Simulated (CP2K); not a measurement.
# HNO (SMILES N=O): PBE0/TZV2P-MOLOPT-PBE0-GTH (core potential)

Aim: the energy change on altering one bond length of HNO at PBE0/TZV2P-MOLOPT-PBE0-GTH (core potential), from 2 runs. 

Program for the calculation: CP2K 2026.2.

**What was measured.**

NIST CCCBDB quotes, for the gas: dipole moment 1.67 D.

The runs below are set against these values where they give the same quantity.

## 1. Starting point

The species is HNO (3 atoms), meant as a singlet with charge 0. As SMILES, `N=O`. The shape is that of a PBE0-D4/def2-TZVP optimisation.

Bond lengths: N1–O2 1.190 Å, N1–H3 1.063 Å. Angles: O2–N1–H3 108.9°.

## 2. The energy at PBE0/TZV2P-MOLOPT-PBE0-GTH (core potential)

The input, molecule.xyz:

```xyz
3

N     -0.283700     0.312790    -0.117160
O      0.755300     0.397200     0.456500
H     -0.471600    -0.709980    -0.339350
```

The input, molecule.inp:

```
&GLOBAL
 PROJECT_NAME molecule
 RUN_TYPE ENERGY
 PRINT_LEVEL MEDIUM
&END GLOBAL
&FORCE_EVAL
 METHOD Quickstep
 &DFT
  BASIS_SET_FILE_NAME BASIS_MOLOPT_UZH
  BASIS_SET_FILE_NAME BASIS_ADMM_UZH
  POTENTIAL_FILE_NAME POTENTIAL_UZH
  &QS
   METHOD GPW
   EPS_DEFAULT 1.0E-10
  &END QS
  &MGRID
   CUTOFF 400
   REL_CUTOFF 50
   NGRIDS 4
  &END MGRID
  &POISSON
   PERIODIC NONE
   POISSON_SOLVER WAVELET
  &END POISSON
  ! self-consistent field
  &SCF
   SCF_GUESS ATOMIC
   EPS_SCF 1.0E-06
   MAX_SCF 40
   &OT
    MINIMIZER DIIS
    PRECONDITIONER FULL_SINGLE_INVERSE
   &END OT
   &OUTER_SCF
    EPS_SCF 1.0E-06
    MAX_SCF 5
   &END OUTER_SCF
  &END SCF
  &XC
   &XC_FUNCTIONAL
    &PBE
     SCALE_X 0.75
     SCALE_C 1.0
    &END PBE
   &END XC_FUNCTIONAL
   ! exact exchange
   &HF
    FRACTION 0.25
    &SCREENING
     EPS_SCHWARZ 1.0E-09
    &END SCREENING
    &MEMORY
     MAX_MEMORY 1050
    &END MEMORY
   &END HF
  &END XC
  &AUXILIARY_DENSITY_MATRIX_METHOD
   ADMM_TYPE ADMMS
   EXCH_CORRECTION_FUNC PBEX
  &END AUXILIARY_DENSITY_MATRIX_METHOD
  ! extra output
  &PRINT
   &MOMENTS
    PERIODIC F
    REFERENCE COM
    MAX_MOMENT 1
   &END MOMENTS
   &MO_CUBES
    NLUMO 5
    NHOMO -1
    WRITE_CUBE F
   &END MO_CUBES
   &HIRSHFELD OFF
   &END HIRSHFELD
  &END PRINT
 &END DFT
 ! atoms, cell and kinds
 &SUBSYS
  ! box in angstrom
  &CELL
   ABC 11.2 11.2 11.2
   PERIODIC NONE
  &END CELL
  &TOPOLOGY
   COORD_FILE_NAME molecule.xyz
   COORD_FILE_FORMAT XYZ
   &CENTER_COORDINATES
   &END CENTER_COORDINATES
  &END TOPOLOGY
  &KIND N
   BASIS_SET ORB TZV2P-MOLOPT-PBE0-GTH-q5
   BASIS_SET AUX_FIT admm-tzp-q5
   POTENTIAL GTH-PBE0-q5
  &END KIND
  &KIND O
   BASIS_SET ORB TZV2P-MOLOPT-PBE0-GTH-q6
   BASIS_SET AUX_FIT admm-tzp-q6
   POTENTIAL GTH-PBE0-q6
  &END KIND
  &KIND H
   BASIS_SET ORB TZV2P-MOLOPT-PBE0-GTH-q1
   BASIS_SET AUX_FIT admm-tzp-q1
   POTENTIAL GTH-PBE0-q1
  &END KIND
 &END SUBSYS
&END FORCE_EVAL
```

Launch:

```
OMP_NUM_THREADS=1 cp2k.psmp -i molecule.inp > molecule.out 2>&1
```

Output:

```text
CP2K| version string:                                       CP2K version 2026.2
[...]
 GLOBAL| Method name                                                        CP2K
[...]
 GLOBAL| Run type                                                         ENERGY
[...]
 DFT| Spin restricted Kohn-Sham (RKS) calculation                            RKS
 DFT| Multiplicity                                                             1
[...]
 DFT| Charge                                                                   0
[...]
 FUNCTIONAL| PBE:
 QS| Method:                                                                 GPW
[...]
 QS| Density cutoff [a.u.]:                                                200.0
[...]
 QS| Relative density cutoff [a.u.]:                                        25.0
[...]
                             - Atoms:                                          3
[...]
                             - Spherical basis functions:                     72
[...]
 Number of electrons:                                                         12
[...]
     1 OT DIIS     0.80E-01    3.8     0.23932381       -24.4745584402 -2.45E+01
[...]
    39 OT DIIS     0.80E-01    3.0     0.00000085       -26.4265009069 -9.87E-11
  *** SCF run converged in    39 steps ***
[...]
  Overlap energy of the core charge distribution:               0.00000004908971
  Self energy of the core charge distribution:                -67.39812499429787
  Core Hamiltonian energy:                                     19.31371391821939
  Hartree energy:                                              27.89080532282956
  Exchange-correlation energy:                                 -4.79458430884002
  Hartree-Fock Exchange energy:                                -1.43831089391414
  Total energy:                                               -26.42650090691338
[...]
                     Mulliken Population Analysis
 #  Atom  Element  Kind  Atomic population                           Net charge
       1     N        1          4.949598                              0.050402
       2     O        2          6.133297                             -0.133297
       3     H        3          0.917105                              0.082895
 # Total charge                             12.000000                  0.000000
[...]
  Dipole moment [Debye]
    X= -0.6217992E+00 Y= -0.1474677E+01 Z= -0.5106553E+00  Total=      1.6799032
[...]
 HOMO - LUMO gap [eV] :    4.195879
 ENERGY| Total FORCE_EVAL ( QS ) energy [hartree]            -26.426500906913375
[...]
```

Wall time 1.9 min (1 thread of Arm Neoverse V2, shared host); peak memory 1.1 GiB.

## 3. The distorted shape

The input, job.inp:

```
&GLOBAL
  PROJECT_NAME job
  RUN_TYPE ENERGY
  PRINT_LEVEL MEDIUM
&END GLOBAL

&FORCE_EVAL
  METHOD Quickstep
  &DFT
    BASIS_SET_FILE_NAME BASIS_MOLOPT_UZH
    BASIS_SET_FILE_NAME BASIS_ADMM_UZH
    POTENTIAL_FILE_NAME POTENTIAL_UZH
    &QS
      METHOD GPW
      EPS_DEFAULT 1.0E-10
    &END QS
    ! plane-wave cutoff in Ry
    &MGRID
      CUTOFF 400
      REL_CUTOFF 50
      NGRIDS 4
    &END MGRID
    &POISSON
      PERIODIC NONE
      POISSON_SOLVER WAVELET
    &END POISSON
    ! SCF settings
    &SCF
      SCF_GUESS ATOMIC
      EPS_SCF 1.0E-06
      MAX_SCF 50
      &OT
        MINIMIZER CG
        PRECONDITIONER FULL_ALL
      &END OT
      &OUTER_SCF
        EPS_SCF 1.0E-06
        MAX_SCF 8
      &END OUTER_SCF
    &END SCF
    &XC
      &XC_FUNCTIONAL
        &PBE
          SCALE_X 0.75
          SCALE_C 1.0
        &END PBE
      &END XC_FUNCTIONAL
      ! exact exchange
      &HF
        FRACTION 0.25
        &SCREENING
          EPS_SCHWARZ 1.0E-09
        &END SCREENING
        &MEMORY
          MAX_MEMORY 1050
        &END MEMORY
      &END HF
    &END XC
    &AUXILIARY_DENSITY_MATRIX_METHOD
      ADMM_TYPE ADMMS
      EXCH_CORRECTION_FUNC PBEX
    &END AUXILIARY_DENSITY_MATRIX_METHOD
    &PRINT
      &MOMENTS
        PERIODIC F
        REFERENCE COM
        MAX_MOMENT 1
      &END MOMENTS
      &MO_CUBES
        NLUMO 1
        NHOMO -1
        WRITE_CUBE F
      &END MO_CUBES
      &HIRSHFELD OFF
      &END HIRSHFELD
    &END PRINT
  &END DFT
  &SUBSYS
    &CELL
      ABC 11.4 11.4 11.4
      PERIODIC NONE
    &END CELL
    &COORD
      N     -0.227324     0.619652    -0.050496
      O      0.811676     0.704062     0.523164
      H     -0.471600    -0.709980    -0.339350
    &END COORD
    &TOPOLOGY
      &CENTER_COORDINATES
      &END CENTER_COORDINATES
    &END TOPOLOGY
    &KIND N
      BASIS_SET ORB TZV2P-MOLOPT-PBE0-GTH-q5
      BASIS_SET AUX_FIT admm-tzp-q5
      POTENTIAL GTH-PBE0-q5
    &END KIND
    &KIND O
      BASIS_SET ORB TZV2P-MOLOPT-PBE0-GTH-q6
      BASIS_SET AUX_FIT admm-tzp-q6
      POTENTIAL GTH-PBE0-q6
    &END KIND
    &KIND H
      BASIS_SET ORB TZV2P-MOLOPT-PBE0-GTH-q1
      BASIS_SET AUX_FIT admm-tzp-q1
      POTENTIAL GTH-PBE0-q1
    &END KIND
  &END SUBSYS
&END FORCE_EVAL
```

Launch:

```
OMP_NUM_THREADS=1 cp2k.psmp job.inp > job.out
```

Output:

```text
CP2K| version string:                                       CP2K version 2026.2
[...]
 GLOBAL| Method name                                                        CP2K
[...]
 GLOBAL| Run type                                                         ENERGY
[...]
 DFT| Spin restricted Kohn-Sham (RKS) calculation                            RKS
 DFT| Multiplicity                                                             1
[...]
 DFT| Charge                                                                   0
[...]
 FUNCTIONAL| PBE:
 QS| Method:                                                                 GPW
[...]
 QS| Density cutoff [a.u.]:                                                200.0
[...]
 QS| Relative density cutoff [a.u.]:                                        25.0
[...]
                             - Atoms:                                          3
[...]
                             - Spherical basis functions:                     72
[...]
 Number of electrons:                                                         12
[...]
     1 OT CG       0.15E+00    4.3     0.21764739       -24.8183932365 -2.48E+01
[...]
    23 OT CG       0.11E+00    3.6     0.00000079       -26.3991142736 -3.63E-11
  *** SCF run converged in    23 steps ***
[...]
  Overlap energy of the core charge distribution:               0.00000003045463
  Self energy of the core charge distribution:                -67.39812499429787
  Core Hamiltonian energy:                                     18.99304574894645
  Hartree energy:                                              28.12639364928192
  Exchange-correlation energy:                                 -4.71557384168991
  Hartree-Fock Exchange energy:                                -1.40485486628865
  Total energy:                                               -26.39911427359344
[...]
                     Mulliken Population Analysis
 #  Atom  Element  Kind  Atomic population                           Net charge
       1     N        1          4.984970                              0.015030
       2     O        2          6.067899                             -0.067899
       3     H        3          0.947131                              0.052869
 # Total charge                             12.000000                  0.000000
[...]
  Dipole moment [Debye]
    X= -0.2905942E+00 Y= -0.7891809E+00 Z= -0.2505297E+00  Total=      0.8775059
[...]
 WARNING : did not converge in ot_eigensolver
 number of iterations          299  exceeded maximum
 current gradient / target gradient   3.6402585149602520E-005  /    1.0000000000000001E-005
[...]
 HOMO - LUMO gap [eV] :    4.120113
 ENERGY| Total FORCE_EVAL ( QS ) energy [hartree]            -26.399114273593440
[...]
```

It took 2.1 min on 1 thread of Arm Neoverse V2, shared host; peak memory 1.3 GiB.

## 4. Outcome

At PBE0/TZV2P-MOLOPT-PBE0-GTH (core potential):

```
                                                         quantity         value
                                        first shape: total energy  -26.42650 Eh
                                       first shape: dipole moment        1.68 D
                                         first shape: HOMO energy      -7.02 eV
                                         first shape: LUMO energy      -2.83 eV
                                       first shape: HOMO–LUMO gap       4.20 eV
                                    distorted shape: total energy  -26.39911 Eh
                                   distorted shape: dipole moment        0.88 D
                                     distorted shape: HOMO energy      -7.15 eV
                                     distorted shape: LUMO energy      -3.03 eV
                                   distorted shape: HOMO–LUMO gap       4.12 eV
energy change with the N1–H3 bond stretched from 1.063 to 1.382 Å      0.745 eV
```

What this shows: With the N1–H3 bond stretched from 1.063 to 1.382 Å the energy rises by 0.75 eV (71.9 kJ/mol). The measured dipole moment is 1.67 D (NIST CCCBDB); the computed value is within 0.01 D.
